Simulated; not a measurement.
In the unnamed program at the PBE+D3(BJ) level (PAW), MgI$_{2}$ in the CdI2 type structure (P-3m1) relaxes to a = 4.124 Å, c = 6.832 Å. Mg has 6 nearest neighbours from 2.91 Å (octahedral); I has 3 nearest neighbours from 2.91 Å (trigonal pyramidal). Against the elements it lies at -1.07 eV/atom, with no fitted shifts.

The Kohn–Sham gap is 3.50 eV (indirect). HSE06 on the same cell gives 4.45 eV. Gap from PBE+D3(BJ) with spin–orbit coupling: 3.15 eV. The electron mass is 0.27, 0.65, 0.81 mₑ (principal values). The hole mass is 0.23, 3.6, 3.6 mₑ (principal values).

The bulk modulus is 15.6 GPa. The relaxed-ion elastic constants in GPa are C11 = 49.2, C12 = 13.7, C13 = 6.3, C14 = -1.6, C33 = 22.0, C44 = 5.8. The elastic constants imply a Debye temperature near 155 K. Perturbation theory gives ε∞ = 4.54 (xx = yy), 4.05 (zz). Letting the ions move raises it to ε0 = 8.89 (xx = yy), 4.86 (zz). Born charges are Mg +2.20, I -1.10 e. The phonon dispersion is stable (no imaginary branch). Without the LO–TO term the highest mode at Γ lies at 266 cm⁻¹. Bader charges are Mg +1.62, I -0.81 e.

Measured, for comparison: ΔH_f (eV/atom) -1.27 [room temperature; 298 K; as given in Amanda Wang, Ryan Kingsbury, Matthew McDermott et al., Scientific Reports (2021), doi:10.1038/s41598-021-94550-5] against -1.07. The calculation is for a static lattice.

The PBE+D3(BJ) relaxation kept the symmetry of its start. The references are the lowest solids computed at this level, not always the standard phases. Scalar-relativistic: spin–orbit coupling is off unless named, which matters more the heavier the elements.

Potentials: the later of the program's two PAW sets.
